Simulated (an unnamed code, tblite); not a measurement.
# The cluster Ti₂Cl: which spin state is lowest

Is the doublet the ground state of the cluster Ti₂Cl? Other spin states are computed and compared level by level.

Method: as each input shows; program: unnamed code, Gaussian basis.

Levels to be run: quartet, relaxed (GFN1-xTB, GFN2-xTB, PBE0-D4/def2-TZVP, PBE-D4/def2-TZVP, r2SCAN-D4/def2-TZVP, ωB97X-V/def2-TZVP, r2SCANh-D4/def2-TZVP, HF/def2-TZVP, r2SCAN0-D4/def2-TZVP, HF/STO-3G, CCSD(T)/def2-TZVP, RPA/def2-TZVP); the doublet's energies come from earlier runs.

5 further runs of the same task are left out: 3 that didn't finish, 2 set aside as unsound or not needed.

## 1. The relaxed structure

The doublet was relaxed beforehand with r2SCAN-D4/def2-TZVP. At that level it is the lowest of the isomers that a small search found.

3 atoms, charge 0, spin multiplicity 2.

Atoms are counted from 1 here; the program's logs count them from 0.

Bond lengths: Ti1–Ti2 2.717 Å, Ti2–Cl3 2.251 Å. Angles: Ti1–Ti2–Cl3 109.7°.

No spin-orbit coupling is included.

## 2. Relaxing the quartet

File in.yaml:

```yaml
crystal:
  periodic: [false, false, false]
  atoms:
    - {symbol: Ti, position_ang: [-1.923901, 0.885073, -0.524416]}
    - {symbol: Ti, position_ang: [0.115875, -0.147749, 0.943220]}
    - {symbol: Cl, position_ang: [1.808026, -0.737324, -0.418803]}
basis:
  gaussian: {orbitals: def2-TZVP}
magnetization: {spin_polarized: true, initial_magnetization: 3}
hamiltonian: {xc: r2scan, dispersion: d4}
scf: {lower_state_search: "off"}
output: {orbitals: {seedname: orbitals}}
relax: {f_tol: 0.02, max_steps: 100}
```

Run with:

```sh
dft run in.yaml --threads 4 --pin off --events-out ev --progress --plain --max-ram 3916MiB
```

Standard output, cut to the lines that bear on the results:

```text
Functional definition: r2SCAN
  name "r2SCAN"
  cite "Furness, Kaplan, Ning, Perdew & Sun, J. Phys. Chem. Lett. 11, 8208 (2020) doi:10.1021/acs.jpclett.0c02405"
  cite "Furness, Kaplan, Ning, Perdew & Sun, J. Phys. Chem. Lett. 11, 9248 (2020) doi:10.1021/acs.jpclett.0c03077"
  parent r2scan
[...]
1082 factors; their error is unknown
[...]
mean field -58748.13839639 eV, -2158.9542651489 hartree, gradient 2.3e-6 eV, S^2 5.109934; 0 other end points of the search recorded, 0 dependent functions left out
[...]
reference -58748.13842356 eV, -2158.9542661474 hartree; 32, 29 occupied and 95, 98 virtual orbitals, 1082 factors
relax step   1: F+E_penalty+E_count = -58748.15413303 eV  Δ(F+E_penalty+E_count) = +0.000e0 eV  max|allowed force component| = 7.803e-1 eV/Å  Δτ_max = 0.0000 Å  (256 SCF iters, accepted)
[...]
relax step   7: F+E_penalty+E_count = -58748.50119065 eV  Δ(F+E_penalty+E_count) = -5.589e-5 eV  max|allowed force component| = 2.977e-2 eV/Å  Δτ_max = 0.0080 Å  (34 SCF iters, accepted)
[...]
relax step   8: F+E_penalty+E_count = -58748.50132716 eV  Δ(F+E_penalty+E_count) = -1.365e-4 eV  max|allowed force component| = 2.043e-3 eV/Å  Δτ_max = 0.0059 Å  (36 SCF iters, accepted)
Total energy: -58748.50135278 eV, -2158.9676035501 hartree
Atom 0 at    -1.772045     0.790754    -0.246921 Å, force    -0.000507     0.000278    -0.000574 eV/Å
Atom 1 at    -0.091756    -0.017252     0.548987 Å, force     0.002043    -0.000902     0.000193 eV/Å
Atom 2 at     1.863802    -0.773502    -0.302065 Å, force    -0.001537     0.000624     0.000381 eV/Å
Dipole moment:    -0.932898     0.375720     0.261668 e Å
Checks for a lower state left out: stability, starts, cluster_reference, orbital_swaps, neighbouring_geometries, increment
```

Run time: 80 s. Hardware: 4 threads of Arm Neoverse V1, shared host.

Step by step:

```tsv
step	energy from step 1 (eV)	largest force component (eV/Å)
1	0.0000	0.7803
2	-0.1293	0.5599
3	-0.3154	0.1249
4	-0.3239	0.1020
5	-0.3384	0.1726
6	-0.3470	0.0457
7	-0.3471	0.0298
8	-0.3472	0.0020
```

Close pairs (by a distance rule), those that changed most:

```tsv
bond	before (Å)	after (Å)	change (Å)
Ti1–Ti2	2.717	2.027	-0.690
Ti2–Cl3	2.251	2.263	+0.012
```

## 3. Quartet, GFN1-xTB

Tight binding, by tblite at 300 K electronic temperature and without a spin-polarisation term:

```python
tblite.interface.Calculator('GFN1-xTB', numbers, positions, charge=0, uhf=3).singlepoint()
```

Energy -183.3613 eV.

## 4. Quartet, GFN2-xTB

Tight binding, by tblite at 300 K electronic temperature and without a spin-polarisation term:

```python
tblite.interface.Calculator('GFN2-xTB', numbers, positions, charge=0, uhf=3).singlepoint()
```

Energy -201.3775 eV.

## 5. Quartet, PBE0-D4/def2-TZVP

start.molden holds the orbitals of an earlier run on this state, given as this run's starting guess.

File in.yaml:

```yaml
crystal:
  periodic: [false, false, false]
  atoms:
    - {symbol: Ti, position_ang: [-1.772045, 0.790754, -0.246921]}
    - {symbol: Ti, position_ang: [-0.091756, -0.017252, 0.548987]}
    - {symbol: Cl, position_ang: [1.863802, -0.773502, -0.302065]}
basis:
  gaussian: {orbitals: def2-TZVP, initial_orbitals: start.molden}
magnetization: {spin_polarized: true, initial_magnetization: 3}
hamiltonian: {xc: pbe0, dispersion: d4}
output: {orbitals: {seedname: orbitals}}
```

The command is unchanged.

Standard output, cut to the lines that bear on the results:

```text
Functional definition: PBE0
  name "PBE0"
  cite "Adamo & Barone, J. Chem. Phys. 110, 6158 (1999) doi:10.1063/1.478522"
  cite "Perdew, Burke & Ernzerhof, Phys. Rev. Lett. 77, 3865 (1996) doi:10.1103/PhysRevLett.77.3865"
  parent pbe
[...]
1015 factors; integrals over basis functions are off by at most 1.1e-3 eV
[...]
mean field -58735.35502280 eV, -2158.4844848342 hartree, gradient 8.4e-6 eV, S^2 4.212003; 13 other end points of the search recorded, 0 dependent functions left out
reference -58735.35505247 eV, -2158.4844859247 hartree; 32, 29 occupied and 95, 98 virtual orbitals, 1015 factors
Total energy: -58735.42571642 eV, -2158.4870827768 hartree
```

It took 61 s on 4 threads of Arm Neoverse V1, shared host; peak memory 0.58 GiB.

Report: HOMO -5.04 eV, LUMO -2.58 eV (over both spins); ⟨S²⟩ 4.212 (pure: 3.75); the next solution that the search met lies 0.021 eV higher. Doubts: spin contamination.

## 6. Quartet, PBE-D4/def2-TZVP

in.yaml, as its differences from that of step 5:

```diff
@@ -9,3 +9,4 @@
 magnetization: {spin_polarized: true, initial_magnetization: 3}
-hamiltonian: {xc: pbe0, dispersion: d4}
+hamiltonian: {xc: pbe, dispersion: d4}
+scf: {omitted_lower_state_checks: [starts]}
 output: {orbitals: {seedname: orbitals}}
```

Launched as before.

Standard output:

```text
Functional definition: PBE
  name "PBE"
  cite "Perdew, Burke & Ernzerhof, Phys. Rev. Lett. 77, 3865 (1996) doi:10.1103/PhysRevLett.77.3865"
  parent pbe
  parameter kappa = 0.804
  parameter beta = 0.06672455060314922
  exchange = pbe_x(kappa = kappa, mu = beta*pi^2/3)
  correlation = pbe_c(beta = beta)
these checks for a lower state are left out or cut short: starts
1082 factors; their error is unknown
mean field evaluation 1: about -58733.8774 eV, gradient 8.1e0 eV
mean field evaluation 2: about -58734.1860 eV, gradient 9.7e-1 eV
mean field evaluation 4: about -58734.2657 eV, gradient 2.9e-2 eV
mean field evaluation 8: about -58734.2609 eV, gradient 2.2e-5 eV
mean field evaluation 16: about -58734.2609 eV, gradient 2.5e-6 eV
mean field -58734.26086889 eV, -2158.4442754199 hartree, gradient 2.5e-6 eV, S^2 3.887176; 0 other end points of the search recorded, 0 dependent functions left out
reference -58734.26090747 eV, -2158.4442768376 hartree; 32, 29 occupied and 95, 98 virtual orbitals, 1082 factors
Total energy: -58734.34283474 eV, -2158.4472876094 hartree
Checks for a lower state left out: starts
```

It took 6.5 s on 4 threads of Arm Neoverse V1, shared host.

HOMO -4.10 eV, LUMO -3.74 eV (over both spins); ⟨S²⟩ 3.887 (pure: 3.75).

## 7. Quartet, r2SCAN-D4/def2-TZVP

in.yaml, as its differences from that of step 6:

```diff
@@ -9,3 +9,3 @@
 magnetization: {spin_polarized: true, initial_magnetization: 3}
-hamiltonian: {xc: pbe, dispersion: d4}
+hamiltonian: {xc: r2scan, dispersion: d4}
 scf: {omitted_lower_state_checks: [starts]}
```

Launched as before.

Standard output, cut to the lines that bear on the results:

```text
Functional definition: r2SCAN
  name "r2SCAN"
  cite "Furness, Kaplan, Ning, Perdew & Sun, J. Phys. Chem. Lett. 11, 8208 (2020) doi:10.1021/acs.jpclett.0c02405"
  cite "Furness, Kaplan, Ning, Perdew & Sun, J. Phys. Chem. Lett. 11, 9248 (2020) doi:10.1021/acs.jpclett.0c03077"
  parent r2scan
[...]
1082 factors; their error is unknown
[...]
mean field -58748.48590741 eV, -2158.9670359432 hartree, gradient 9.5e-6 eV, S^2 4.198051; 0 other end points of the search recorded, 0 dependent functions left out
reference -58748.48593303 eV, -2158.9670368849 hartree; 32, 29 occupied and 95, 98 virtual orbitals, 1082 factors
Total energy: -58748.50136201 eV, -2158.9676038896 hartree
Checks for a lower state left out: starts
```

It took 18 s on 4 threads of Arm Neoverse V1, shared host.

From the report: HOMO -4.24 eV, LUMO -3.12 eV (over both spins); ⟨S²⟩ 4.198 (pure: 3.75). Doubts: spin contamination.

## 8. Quartet, ωB97X-V/def2-TZVP

in.yaml, as its differences from that of step 7:

```diff
@@ -9,3 +9,3 @@
 magnetization: {spin_polarized: true, initial_magnetization: 3}
-hamiltonian: {xc: r2scan, dispersion: d4}
+hamiltonian: {xc: {name: wB97X-V}}
 scf: {omitted_lower_state_checks: [starts]}
```

Same command.

Standard output, cut to the lines that bear on the results:

```text
Functional definition: wB97X-V
  name "wB97X-V"
  cite "Mardirossian & Head-Gordon, Phys. Chem. Chem. Phys. 16, 9904 (2014) doi:10.1039/C3CP54374A"
  cite "Becke, J. Chem. Phys. 107, 8554 (1997) doi:10.1063/1.475007"
  cite "Vydrov & Van Voorhis, J. Chem. Phys. 133, 244103 (2010) doi:10.1063/1.3521275"
[...]
      + integral(e_c_pw_opposite_spin*poly(b97_u_opposite, cos0, cos1)) + vv10(b, c)
[...]
1015 factors; integrals over basis functions are off by at most 1.1e-3 eV
219 factors; integrals over basis functions are off by at most 1.8e-5 eV
[...]
mean field -58740.99181295 eV, -2158.6916330515 hartree, gradient 5.3e-6 eV, S^2 3.984794; 0 other end points of the search recorded, 0 dependent functions left out
reference -58740.99181117 eV, -2158.6916329861 hartree; 32, 29 occupied and 95, 98 virtual orbitals, 1015 factors
Total energy: -58740.99181117 eV, -2158.6916329861 hartree
Checks for a lower state left out: starts
```

Wall time 57 s (4 threads of Arm Neoverse V1, shared host); peak memory 0.7 GiB.

HOMO -6.76 eV, LUMO -0.82 eV (over both spins); ⟨S²⟩ 3.985 (pure: 3.75). Doubts: spin contamination.

## 9. Quartet, r2SCANh-D4/def2-TZVP

in.yaml, as its differences from that of step 8:

```diff
@@ -9,3 +9,3 @@
 magnetization: {spin_polarized: true, initial_magnetization: 3}
-hamiltonian: {xc: {name: wB97X-V}}
+hamiltonian: {xc: {name: r2SCANh}, dispersion: d4}
 scf: {omitted_lower_state_checks: [starts]}
```

The command is unchanged.

Standard output, cut to the lines that bear on the results:

```text
Functional definition: r2SCANh
  name "r2SCANh"
  cite "Bursch, Neugebauer, Ehlert & Grimme, J. Chem. Phys. 156, 134105 (2022) doi:10.1063/5.0086040"
  cite "Furness, Kaplan, Ning, Perdew & Sun, J. Phys. Chem. Lett. 11, 8208 (2020) doi:10.1021/acs.jpclett.0c02405"
  cite "Furness, Kaplan, Ning, Perdew & Sun, J. Phys. Chem. Lett. 11, 9248 (2020) doi:10.1021/acs.jpclett.0c03077"
  parent r2scan
[...]
1015 factors; integrals over basis functions are off by at most 1.1e-3 eV
[...]
mean field -58747.59870557 eV, -2158.9344318771 hartree, gradient 6.0e-6 eV, S^2 4.375059; 0 other end points of the search recorded, 0 dependent functions left out
reference -58747.59872896 eV, -2158.9344327366 hartree; 32, 29 occupied and 95, 98 virtual orbitals, 1015 factors
Total energy: -58747.61675971 eV, -2158.9350953545 hartree
Checks for a lower state left out: starts
```

Wall time 22 s (4 threads of Arm Neoverse V1, shared host).

From the report: HOMO -4.70 eV, LUMO -2.72 eV (over both spins); ⟨S²⟩ 4.375 (pure: 3.75). Doubts: spin contamination.

## 10. Quartet, HF/def2-TZVP

in.yaml, as its differences from that of step 9:

```diff
@@ -9,3 +9,3 @@
 magnetization: {spin_polarized: true, initial_magnetization: 3}
-hamiltonian: {xc: {name: r2SCANh}, dispersion: d4}
+hamiltonian: {xc: hf}
 scf: {omitted_lower_state_checks: [starts]}
```

Launched as before.

Standard output:

```text
Functional definition: HF
  name "HF"
  cite "Fock, Z. Phys. 61, 126 (1930) doi:10.1007/BF01340294"
  parent pbe
  exchange = exact_x
  correlation = 0
these checks for a lower state are left out or cut short: starts
1015 factors; integrals over basis functions are off by at most 1.1e-3 eV
mean field evaluation 1: about -58672.0961 eV, gradient 2.4e1 eV
mean field evaluation 2: about -58674.2737 eV, gradient 2.9e0 eV
mean field evaluation 4: about -58674.6980 eV, gradient 1.1e0 eV
mean field evaluation 8: about -58675.0214 eV, gradient 1.1e-1 eV
mean field evaluation 16: about -58675.0222 eV, gradient 2.5e-5 eV
mean field -58675.02216402 eV, -2156.2672931694 hartree, gradient 4.5e-6 eV, S^2 5.232653; 0 other end points of the search recorded, 0 dependent functions left out
reference -58675.02216402 eV, -2156.2672931694 hartree; 32, 29 occupied and 95, 98 virtual orbitals, 1015 factors
Total energy: -58675.02216402 eV, -2156.2672931694 hartree
Checks for a lower state left out: starts
```

It took 5 s on 4 threads of Arm Neoverse V1, shared host.

From the report: HOMO -7.15 eV, LUMO 0.24 eV (over both spins); ⟨S²⟩ 5.233 (pure: 3.75). Doubts: spin contamination.

## 11. Quartet, r2SCAN0-D4/def2-TZVP

in.yaml, as its differences from that of step 10:

```diff
@@ -9,3 +9,3 @@
 magnetization: {spin_polarized: true, initial_magnetization: 3}
-hamiltonian: {xc: hf}
+hamiltonian: {xc: {name: r2SCAN0}, dispersion: d4}
 scf: {omitted_lower_state_checks: [starts]}
```

Launched as before.

Standard output, cut to the lines that bear on the results:

```text
Functional definition: r2SCAN0
  name "r2SCAN0"
  cite "Bursch, Neugebauer, Ehlert & Grimme, J. Chem. Phys. 156, 134105 (2022) doi:10.1063/5.0086040"
  cite "Furness, Kaplan, Ning, Perdew & Sun, J. Phys. Chem. Lett. 11, 8208 (2020) doi:10.1021/acs.jpclett.0c02405"
  cite "Furness, Kaplan, Ning, Perdew & Sun, J. Phys. Chem. Lett. 11, 9248 (2020) doi:10.1021/acs.jpclett.0c03077"
  parent r2scan
[...]
1015 factors; integrals over basis functions are off by at most 1.1e-3 eV
[...]
mean field -58746.43680406 eV, -2158.8917327843 hartree, gradient 7.4e-6 eV, S^2 4.595113; 0 other end points of the search recorded, 0 dependent functions left out
reference -58746.43682403 eV, -2158.8917335179 hartree; 32, 29 occupied and 95, 98 virtual orbitals, 1015 factors
Total energy: -58746.45762606 eV, -2158.8924979784 hartree
Checks for a lower state left out: starts
```

Run time: 24 s. Hardware: 4 threads of Arm Neoverse V1, shared host.

HOMO -5.22 eV, LUMO -2.18 eV (over both spins); ⟨S²⟩ 4.595 (pure: 3.75). Doubts: spin contamination.

## 12. Quartet, HF/STO-3G

in.yaml, as its differences from that of step 11:

```diff
@@ -7,5 +7,5 @@
 basis:
-  gaussian: {orbitals: def2-TZVP, initial_orbitals: start.molden}
+  gaussian: {orbitals: STO-3G}
 magnetization: {spin_polarized: true, initial_magnetization: 3}
-hamiltonian: {xc: {name: r2SCAN0}, dispersion: d4}
+hamiltonian: {xc: hf}
 scf: {omitted_lower_state_checks: [starts]}
```

The command is unchanged.

Standard output:

```text
Functional definition: HF
  name "HF"
  cite "Fock, Z. Phys. 61, 126 (1930) doi:10.1007/BF01340294"
  parent pbe
  exchange = exact_x
  correlation = 0
these checks for a lower state are left out or cut short: starts
575 factors; integrals over basis functions are off by at most 1.3e-4 eV
mean field evaluation 1: about -58062.8661 eV, gradient 1.3e1 eV
mean field evaluation 2: about -58062.8916 eV, gradient 1.3e1 eV
mean field evaluation 4: about -58065.3998 eV, gradient 2.5e0 eV
mean field evaluation 8: about -58065.7415 eV, gradient 5.9e-1 eV
mean field evaluation 16: about -58065.9046 eV, gradient 3.0e-1 eV
mean field evaluation 32: about -58066.3595 eV, gradient 3.5e-5 eV
mean field -58066.35947107 eV, -2133.8993517699 hartree, gradient 6.8e-6 eV, S^2 3.870521; 0 other end points of the search recorded, 0 dependent functions left out
reference -58066.35947107 eV, -2133.8993517699 hartree; 32, 29 occupied and 13, 16 virtual orbitals, 575 factors
Total energy: -58066.35947107 eV, -2133.8993517699 hartree
Checks for a lower state left out: starts
```

Wall time 0.75 s (4 threads of Arm Neoverse V1, shared host).

HOMO -4.06 eV, LUMO 4.56 eV (over both spins); ⟨S²⟩ 3.871 (pure: 3.75).

## 13. Quartet, CCSD(T)/def2-TZVP

in.yaml, as its differences from that of step 12:

```diff
@@ -7,6 +7,6 @@
 basis:
-  gaussian: {orbitals: STO-3G}
+  gaussian: {orbitals: def2-TZVP, initial_orbitals: start.molden}
 magnetization: {spin_polarized: true, initial_magnetization: 3}
-hamiltonian: {xc: hf}
-scf: {omitted_lower_state_checks: [starts]}
+correlation: {method: ccsd_t}
+scf: {omitted_lower_state_checks: [starts, cluster_reference]}
 output: {orbitals: {seedname: orbitals}}
```

Launched as before.

Standard output, cut to the lines that bear on the results:

```text
Functional definition: HF
  name "HF"
  cite "Fock, Z. Phys. 61, 126 (1930) doi:10.1007/BF01340294"
  parent pbe
[...]
1015 factors; integrals over basis functions are off by at most 1.1e-3 eV
[...]
mean field -58675.02216402 eV, -2156.2672931694 hartree, gradient 9.5e-6 eV, S^2 5.232653; 0 other end points of the search recorded, 0 dependent functions left out
15 core orbitals not correlated: weight in the atoms' cores, before any rotation towards them, 1.000 or more for the frozen orbitals, at most 0.000 for the correlated occupied ones
reference -58675.02216402 eV, -2156.2672931694 hartree; 17, 14 occupied and 95, 98 virtual orbitals, 1015 factors
second order -20.81518854 eV of doubles, -0.00000000 eV of singles
cycle   1  -21.12368159 eV  change   -3.1e-1 eV  update   1.9e-1
[...]
cycle  34  -23.02685478 eV  change    1.3e-5 eV  update   7.4e-6
perturbative correction -1.48238736 eV, -0.0544767308 hartree
Total energy: -58699.53140617 eV, -2157.1679912052 hartree
Checks for a lower state left out: starts, cluster_reference
```

Wall time 34 s (4 threads of Arm Neoverse V1, shared host); peak memory 1.1 GiB.

Hartree-Fock HOMO -7.15 eV, LUMO 0.24 eV (over both spins); ⟨S²⟩ 5.233 (pure: 3.75); T1 0.111. Doubts: large T1 diagnostic, spin contamination.

## 14. Quartet, RPA/def2-TZVP

in.yaml, as its differences from that of step 13:

```diff
@@ -9,4 +9,4 @@
 magnetization: {spin_polarized: true, initial_magnetization: 3}
-correlation: {method: ccsd_t}
-scf: {omitted_lower_state_checks: [starts, cluster_reference]}
-output: {orbitals: {seedname: orbitals}}
+hamiltonian: {xc: pbe}
+correlation: {method: rpa}
+scf: {omitted_lower_state_checks: [starts]}
```

Same command.

Standard output, cut to the lines that bear on the results:

```text
Functional definition: PBE
  name "PBE"
  cite "Perdew, Burke & Ernzerhof, Phys. Rev. Lett. 77, 3865 (1996) doi:10.1103/PhysRevLett.77.3865"
  parent pbe
[...]
1015 factors; integrals over basis functions are off by at most 1.1e-3 eV
[...]
mean field -58734.26085547 eV, -2158.4442749267 hartree, gradient 2.5e-6 eV, S^2 3.887182; 0 other end points of the search recorded, 0 dependent functions left out
15 core orbitals not correlated: weight in the atoms' cores, before any rotation towards them, 1.000 or more for the frozen orbitals, at most 0.000 for the correlated occupied ones
reference -58669.83372771 eV, -2156.0766216517 hartree; 17, 14 occupied and 95, 98 virtual orbitals, 1015 factors
Total energy: -58708.97308182 eV, -2157.5149663858 hartree
Checks for a lower state left out: starts
```

It took 7 s on 4 threads of Arm Neoverse V1, shared host.

From the report: ⟨S²⟩ 3.887 (pure: 3.75).

## 15. Fields of the quartet

Orbitals, density, ELF and potential are computed afterwards from the orbital file.

Frontier orbitals at PBE0-D4/def2-TZVP (alpha spin), with the share of their density that lies nearest to each atom:

```tsv
orbital	energy (eV)	lies on
HOMO-1	-5.45	Ti1 66 %; Ti2 32 %
HOMO	-5.30	Ti1 88 %; Ti2 12 %
LUMO	-2.02	Ti1, Ti2 about 49 % each
```

ELF in a plane through or near 3 of the atoms.

Values, 10 rows by 14 columns:
```
0.00 0.00 0.00 0.00 0.00 0.01 0.05 0.08 0.08 0.07 0.03 0.01 0.00 0.00
0.00 0.00 0.00 0.01 0.02 0.07 0.18 0.14 0.18 0.47 0.45 0.25 0.03 0.00
0.00 0.00 0.04 0.15 0.13 0.08 0.11 0.06 0.07 0.66 0.72 0.60 0.23 0.01
0.00 0.06 0.33 0.65 0.67 0.19 0.42 0.77 0.34 0.36 0.37 0.44 0.44 0.09
0.00 0.16 0.60 0.86 0.82 0.63 0.69 0.48 0.53 0.36 0.55 0.24 0.31 0.17
0.01 0.23 0.73 0.51 0.67 0.82 0.17 0.49 0.19 0.65 0.53 0.34 0.24 0.27
0.00 0.18 0.66 0.85 0.60 0.83 0.18 0.36 0.39 0.80 0.75 0.27 0.36 0.31
0.00 0.05 0.32 0.70 0.72 0.53 0.11 0.55 0.57 0.16 0.09 0.18 0.44 0.16
0.00 0.00 0.06 0.24 0.26 0.10 0.03 0.30 0.49 0.19 0.08 0.17 0.20 0.03
0.00 0.00 0.00 0.00 0.00 0.00 0.00 0.04 0.10 0.08 0.04 0.03 0.01 0.00
```
The map spans 9.2 Å across and 6.3 Å up, centred on the molecule. Atoms in the plane (x, y in Å): Ti1 (1.9, -0.3), Ti2 (0.1, 0.5), Cl3 (-2.0, -0.3).

On the surface of density 0.002 e/bohr³ the electrostatic potential runs from -1.26 V near Cl3 to 2.81 V near Ti1.

The spin density lies nearest to Ti1 69 %; Ti2 29 % (both signs).

## 16. Quartet less doublet

The doublet's energies are those of its earlier runs, whose logs aren't repeated here.

```tsv
level	quartet less doublet (kJ/mol)	time
GFN1-xTB	+288.3	-
GFN2-xTB	+486.8	-
HF/STO-3G†	+129.5	1.6 s
HF/def2-TZVP†	+261.1	15 s
PBE-D4/def2-TZVP†	-58.0	17 s
r2SCAN-D4/def2-TZVP†	-6.5	58 s
r2SCANh-D4/def2-TZVP†	+26.0	66 s
PBE0-D4/def2-TZVP†	+39.2	3.9 min
r2SCAN0-D4/def2-TZVP†	+69.5	1.8 min
ωB97X-V/def2-TZVP†	+62.6	3 min
RPA/def2-TZVP†	-24.3	28 s
```

Times add the two runs. † marks a level with a doubtful state (flagged, unstable, out of aufbau order, or strongly spin-contaminated); such levels are left out of the summary. Tight binding without a spin term can't rank spin states.

## 17. What came out

| quantity | value |
| --- | --- |
| quartet less doublet | no functional free of doubt |

At every functional the quartet or the doublet is doubtful (⟨S²⟩ up to 4.60 against 3.75: these determinants mix in higher spin), so no splitting is quoted. These are electronic energies, without zero-point motion, entropy or surroundings.
